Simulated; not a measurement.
# SiH3+ (triplet): correlated methods under varied settings at distance Si1–H2 = 5.098 Å

Aim: run SiH3+ (triplet) at one geometry under a spread of methods and options, and see what each costs and gives.

Computed with an electronic-structure code, Gaussian basis. Level: the settings change from run to run.

15 further runs of the same task are left out: 11 that didn't finish, 4 set aside as unsound or not needed.

### Step 1. The geometry

The geometry derives from a PBE0/def2-TZVP stationary point (not a proven minimum). One bond is set to the value named and the two fragments are kept rigid.

4 atoms, charge 1, spin multiplicity 3.

Atoms are counted from 1 here; the program's logs count them from 0.

Bond lengths: Si1–H3 1.694 Å, Si1–H4 1.694 Å. Angles: H3–Si1–H4 30.1°.

Geometry (Å):

```xyz
4
H3Si
Si    0.0000    0.1689   -0.0204
H     0.0000   -4.2489   -2.5646
H     0.4393   -0.2285    1.5666
H    -0.4393   -0.2285    1.5666
```

### Step 2. MRCISD+Q(6,5)/def2-mTZVP

Contents of in.yaml:

```yaml
crystal:
  periodic: [false, false, false]
  atoms:
    - {symbol: Si, position_ang: [0.000000, 0.168887, -0.020408]}
    - {symbol: H, position_ang: [0.000000, -4.248869, -2.564624]}
    - {symbol: H, position_ang: [0.439321, -0.228525, 1.566646]}
    - {symbol: H, position_ang: [-0.439321, -0.228525, 1.566646]}
basis:
  gaussian: {orbitals: def2-mTZVP}
total_charge: 1
magnetization: {spin_polarized: false, initial_magnetization: 2}
correlation: {method: fic_mrcisd_q, electrons: outside_noble_gas, active_space: {window: {electrons: 6, orbitals: 5}, states: [{multiplicity: 3, weights: [1, 1, 1]}, {multiplicity: 5, weights: [1]}], root: 2}}
```

Started as:

```
$ dft run in.yaml --threads 1 --pin off --events-out ev --progress --plain --max-ram 2393MiB
```

Standard output, cut to the lines that bear on the results:

```text
Functional definition: HF
  name "HF"
  cite "Fock, Z. Phys. 61, 126 (1930) doi:10.1007/BF01340294"
  parent pbe
[...]
485 factors; integrals over basis functions are off by at most 2.3e-7 eV
[...]
mean field -7895.92587335 eV, -290.1699237947 hartree, gradient 1.1e-6 eV, S^2 2.000000; 6 other end points of the search recorded, 0 dependent functions left out
reference -7895.92587335 eV, -290.1699237947 hartree; 9, 7 occupied and 22, 24 virtual orbitals, 485 factors
state -7896.26195698 eV, -290.1822746404 hartree
state -7895.43875317 eV, -290.1520224584 hartree
state -7893.83457359 eV, -290.0930699462 hartree
contracted CI cycle   1: correlation 0.00000000 eV, 0.0000000000 hartree, residual 9.73e0 eV
contracted CI cycle   2: correlation -1.88637820 eV, -0.0693231203 hartree, residual 2.23e0 eV
contracted CI cycle   3: correlation -1.99868041 eV, -0.0734501502 hartree, residual 5.97e-1 eV
contracted CI cycle   4: correlation -2.00750770 eV, -0.0737745474 hartree, residual 2.03e-1 eV
contracted CI cycle   5: correlation -2.00848463 eV, -0.0738104487 hartree, residual 6.65e-2 eV
contracted CI cycle   6: correlation -2.00859499 eV, -0.0738145044 hartree, residual 2.00e-2 eV
contracted CI cycle   7: correlation -2.00860408 eV, -0.0738148386 hartree, residual 6.43e-3 eV
contracted CI cycle   8: correlation -2.00860494 eV, -0.0738148700 hartree, residual 2.06e-3 eV
[...]
contracted CI cycle   2: correlation -1.32485879 eV, -0.0486876624 hartree, residual 1.96e0 eV
contracted CI cycle   3: correlation -1.39234267 eV, -0.0511676493 hartree, residual 4.25e-1 eV
contracted CI cycle   4: correlation -1.39661048 eV, -0.0513244883 hartree, residual 1.37e-1 eV
contracted CI cycle   5: correlation -1.39704506 eV, -0.0513404590 hartree, residual 5.09e-2 eV
contracted CI cycle   6: correlation -1.39709684 eV, -0.0513423618 hartree, residual 1.45e-2 eV
contracted CI cycle   7: correlation -1.39710083 eV, -0.0513425085 hartree, residual 4.23e-3 eV
contracted CI cycle   8: correlation -1.39710118 eV, -0.0513425213 hartree, residual 1.20e-3 eV
state -7893.83457359 eV, -290.0930699462 hartree; corrected -7895.28475780 eV, -290.1463632330 hartree
state -7893.83389652 eV, -290.0930450643 hartree
contracted CI cycle   1: correlation 0.00000000 eV, 0.0000000000 hartree, residual 8.39e0 eV
contracted CI cycle   2: correlation -1.32483897 eV, -0.0486869340 hartree, residual 1.96e0 eV
contracted CI cycle   3: correlation -1.39230545 eV, -0.0511662817 hartree, residual 4.25e-1 eV
contracted CI cycle   4: correlation -1.39657039 eV, -0.0513230153 hartree, residual 1.36e-1 eV
contracted CI cycle   5: correlation -1.39700425 eV, -0.0513389591 hartree, residual 5.07e-2 eV
contracted CI cycle   6: correlation -1.39705502 eV, -0.0513408252 hartree, residual 1.37e-2 eV
contracted CI cycle   7: correlation -1.39705833 eV, -0.0513409468 hartree, residual 3.00e-3 eV
contracted CI cycle   8: correlation -1.39705849 eV, -0.0513409525 hartree, residual 6.72e-4 eV
state -7893.83389652 eV, -290.0930450643 hartree; corrected -7895.28403389 eV, -290.1463366297 hartree
Total energy: -7895.28475780 eV, -290.1463632330 hartree
```

Wall time 0.72 s (1 thread of AMD EPYC 7R43, shared host).

From the report: 48 determinants; active occupations (of the averaged states) 2.00, 1.47, 1.00, 0.76, 0.76.

### Step 3. NEVPT4(SD)(2,5)/6-31G*

Contents of in.yaml:

```yaml
crystal:
  periodic: [false, false, false]
  atoms:
    - {symbol: Si, position_ang: [0.000000, 0.168887, -0.020408]}
    - {symbol: H, position_ang: [0.000000, -4.248869, -2.564624]}
    - {symbol: H, position_ang: [0.439321, -0.228525, 1.566646]}
    - {symbol: H, position_ang: [-0.439321, -0.228525, 1.566646]}
basis:
  gaussian: {orbitals: "6-31G*"}
total_charge: 1
magnetization: {spin_polarized: false, initial_magnetization: 2}
correlation: {method: fic_nevpt4_sd, electrons: outside_noble_gas, active_space: {window: {electrons: 2, orbitals: 5}}}
```

The command is unchanged.

Standard output, cut to the lines that bear on the results:

```text
Functional definition: HF
  name "HF"
  cite "Fock, Z. Phys. 61, 126 (1930) doi:10.1007/BF01340294"
  parent pbe
[...]
261 factors; integrals over basis functions are off by at most 8.7e-4 eV
[...]
mean field -7895.37525997 eV, -290.1496891265 hartree, gradient 2.5e-6 eV, S^2 2.000000; 6 other end points of the search recorded, 0 dependent functions left out
reference -7895.37525997 eV, -290.1496891265 hartree; 9, 7 occupied and 16, 18 virtual orbitals, 261 factors
state -7895.37527008 eV, -290.1496894978 hartree
state -7895.37527008 eV, -290.1496894978 hartree; corrected -7897.71895561 eV, -290.2358183525 hartree
WARN: 3 active orbitals are nearly empty or full. The corrections depend on them more than the energy does, and are more stable in an active space without them
Total energy: -7897.71895561 eV, -290.2358183525 hartree
```

Run time: 1.3 s. Hardware: 1 thread of AMD EPYC 7R43, shared host.

From the report: 12 determinants; active occupations 1.00, 1.00, 0.00, 0.00, 0.00. The report marks this result as in doubt.

### Step 4. CCSD(T) on ROHF/cc-pVDZ

in.yaml, as its differences from that of step 3:

```diff
@@ -8,5 +8,7 @@
 basis:
-  gaussian: {orbitals: "6-31G*"}
+  gaussian: {orbitals: cc-pVDZ}
 total_charge: 1
 magnetization: {spin_polarized: false, initial_magnetization: 2}
-correlation: {method: fic_nevpt4_sd, electrons: outside_noble_gas, active_space: {window: {electrons: 2, orbitals: 5}}}
+hamiltonian: {pseudopotentials: {relativity: none}}
+correlation: {method: ccsd_t, electrons: valence}
+output: {forces: true}
```

The command is unchanged.

Standard output, cut to the lines that bear on the results:

```text
Functional definition: HF
  name "HF"
  cite "Fock, Z. Phys. 61, 126 (1930) doi:10.1007/BF01340294"
  parent pbe
[...]
316 factors; integrals over basis functions are off by at most 1.0e-3 eV
[...]
mean field -7896.22061273 eV, -290.1807552674 hartree, gradient 2.9e-6 eV, S^2 2.000000; 7 other end points of the search recorded, 0 dependent functions left out
[...]
determinant -7896.22061273 eV, -290.1807552674 hartree, with singles and doubles -7898.99871919 eV, -290.2828487965 hartree
determinant -7895.47443140 eV, -290.1533336090 hartree, with singles and doubles -7898.25496797 eV, -290.2555164433 hartree
5 core orbitals not correlated: weight in the atoms' cores, before any rotation towards them, 1.000 or more for the frozen orbitals, at most 0.000 for the correlated occupied ones
reference -7896.22061273 eV, -290.1807552674 hartree; 4, 2 occupied and 24, 26 virtual orbitals, 316 factors
second order -2.00897222 eV of doubles, -0.05818005 eV of singles
cycle   1  -2.76137910 eV  change   -8.6e-2 eV  update   1.2e-2
[...]
cycle  10  -2.76450217 eV  change    1.5e-7 eV  update   2.9e-7
perturbative correction -0.05816130 eV, -0.0021373884 hartree
[...]
Total energy: -7899.04327620 eV, -290.2844862366 hartree
Atom 0 at     0.000000     0.168887    -0.020408 Å, force     0.000000     0.418414    -1.679233 eV/Å
Atom 1 at     0.000000    -4.248869    -2.564624 Å, force    -0.000000     0.002072     0.001308 eV/Å
Atom 2 at     0.439321    -0.228525     1.566646 Å, force    -0.436899    -0.210243     0.838963 eV/Å
Atom 3 at    -0.439321    -0.228525     1.566646 Å, force     0.436899    -0.210243     0.838963 eV/Å
Dipole moment:    -0.000000     0.185139     0.430442 e Å
```

Run time: 0.99 s. Hardware: 1 thread of AMD EPYC 7R43, shared host.

From the report: correlation -2.8227 eV; T1 0.018; largest double amplitude 0.11.

### Step 5. CCSD(T) on UHF/6-31++G**

Contents of in.yaml:

```yaml
crystal:
  periodic: [false, false, false]
  atoms:
    - {symbol: Si, position_ang: [0.000000, 0.168887, -0.020408]}
    - {symbol: H, position_ang: [0.000000, -4.248869, -2.564624]}
    - {symbol: H, position_ang: [0.439321, -0.228525, 1.566646]}
    - {symbol: H, position_ang: [-0.439321, -0.228525, 1.566646]}
basis:
  gaussian: {orbitals: "6-31++G**"}
total_charge: 1
magnetization: {spin_polarized: true, initial_magnetization: 2}
correlation: {method: ccsd_t, electrons: outside_noble_gas}
accuracy: high
```

Same command.

Standard output, cut to the lines that bear on the results:

```text
Functional definition: HF
  name "HF"
  cite "Fock, Z. Phys. 61, 126 (1930) doi:10.1007/BF01340294"
  parent pbe
[...]
728 factors; integrals over basis functions are off by at most 1.3e-8 eV
[...]
mean field -7895.78843902 eV, -290.1648731764 hartree, gradient 2.4e-8 eV, S^2 2.016001; 9 other end points of the search recorded, 0 dependent functions left out
determinant -7895.78843902 eV, -290.1648731764 hartree, with singles and doubles -7898.39431781 eV, -290.2606374557 hartree
determinant -7895.04445156 eV, -290.1375321415 hartree, with singles and doubles -7897.61361983 eV, -290.2319473340 hartree
determinant -7893.66091175 eV, -290.0866879913 hartree, with singles and doubles -7895.30526069 eV, -290.1471167003 hartree
5 core orbitals not correlated: weight in the atoms' cores, before any rotation towards them, 1.000 or more for the frozen orbitals, at most 0.000 for the correlated occupied ones
reference -7895.78843902 eV, -290.1648731764 hartree; 4, 2 occupied and 32, 34 virtual orbitals, 728 factors
second order -1.92445667 eV of doubles, -0.00000000 eV of singles
cycle   1  -2.58377400 eV  change   -8.7e-2 eV  update   1.5e-2
[...]
cycle  25  -2.59224106 eV  change   2.2e-10 eV  update  3.3e-10
perturbative correction -0.05040915 eV, -0.0018525022 hartree
Total energy: -7898.43108923 eV, -290.2619887803 hartree
```

Run time: 1.7 s. Hardware: 1 thread of AMD EPYC 7R43, shared host.

From the report: ⟨S²⟩ of the determinant 2.016 (pure triplet: 2.00); correlation -2.6427 eV; T1 0.016; largest double amplitude 0.11.

### Step 6. CCSDT(Q)/B on ROHF/6-31G*

in.yaml, as its differences from that of step 5:

```diff
@@ -8,6 +8,6 @@
 basis:
-  gaussian: {orbitals: "6-31++G**"}
+  gaussian: {orbitals: "6-31G*"}
 total_charge: 1
-magnetization: {spin_polarized: true, initial_magnetization: 2}
-correlation: {method: ccsd_t, electrons: outside_noble_gas}
-accuracy: high
+magnetization: {spin_polarized: false, initial_magnetization: 2}
+correlation: {method: ccsdt_q_b, electrons: outside_noble_gas}
+output: {forces: true}
```

Launched as before.

Standard output, cut to the lines that bear on the results:

```text
Functional definition: HF
  name "HF"
  cite "Fock, Z. Phys. 61, 126 (1930) doi:10.1007/BF01340294"
  parent pbe
[...]
421 factors; integrals over basis functions are off by at most 8.9e-8 eV
[...]
mean field -7895.37524894 eV, -290.1496887209 hartree, gradient 2.6e-6 eV, S^2 2.000000; 6 other end points of the search recorded, 0 dependent functions left out
[...]
determinant -7895.37524894 eV, -290.1496887209 hartree, with singles and doubles -7897.78203146 eV, -290.2381363471 hartree
determinant -7894.60371049 eV, -290.1213352057 hartree, with singles and doubles -7897.01892723 eV, -290.2100927841 hartree
5 core orbitals not correlated: weight in the atoms' cores, before any rotation towards them, 1.000 or more for the frozen orbitals, at most 0.000 for the correlated occupied ones
reference -7895.37524894 eV, -290.1496887209 hartree; 4, 2 occupied and 16, 18 virtual orbitals, 421 factors
second order -1.69590949 eV of doubles, -0.04776145 eV of singles
cycle   1  -2.18988914 eV  change   -4.5e-1 eV  update   6.3e-2
[...]
cycle  14  -2.46709569 eV  change   -1.6e-7 eV  update   3.9e-7
perturbative correction -0.00079508 eV, -0.0000292188 hartree
[...]
Total energy: -7897.84313971 eV, -290.2403820339 hartree
Atom 0 at     0.000000     0.168887    -0.020408 Å, force     0.000000     0.357868    -1.441626 eV/Å
Atom 1 at     0.000000    -4.248869    -2.564624 Å, force     0.000000     0.002953     0.001800 eV/Å
Atom 2 at     0.439321    -0.228525     1.566646 Å, force    -0.840168    -0.180411     0.719913 eV/Å
Atom 3 at    -0.439321    -0.228525     1.566646 Å, force     0.840168    -0.180411     0.719913 eV/Å
Dipole moment:    -0.000000     0.186983     0.434945 e Å
```

Wall time 7 s (1 thread of AMD EPYC 7R43, shared host).

From the report: correlation -2.4679 eV; T1 0.016; largest double amplitude 0.12.

### Step 7. The runs in one table

 † marks a result that the program doubts.

```tsv
level	correlated	functions	energy (eV)	time
MRCISD+Q(6,5)/def2-mTZVP (excited root 2 of an average)	outside noble gas	31	-7895.2848	0.72 s
NEVPT4(SD)(2,5)/6-31G* †	outside noble gas	25	-7897.7190	1.3 s
CCSD(T) on ROHF/cc-pVDZ	valence	33	-7899.0433	0.99 s
CCSD(T) on UHF/6-31++G**	outside noble gas	41	-7898.4311	1.7 s
CCSDT(Q)/B on ROHF/6-31G*	outside noble gas	25	-7897.8431	7 s
```

### Step 8. What came out

| quantity | value |
| --- | --- |
| runs | 5 |
| quickest | MRCISD+Q(6,5)/def2-mTZVP (excited root 2 of an average), 0.72 s |
| slowest | CCSDT(Q)/B on ROHF/6-31G*, 7 s |

In words: Total energies in different bases, with other cores or another treatment of relativity can't be set against each other. CCSDT(Q)/B on ROHF/6-31G* took 10 times as long as MRCISD+Q(6,5)/def2-mTZVP (excited root 2 of an average); the jobs differ in more than the method.
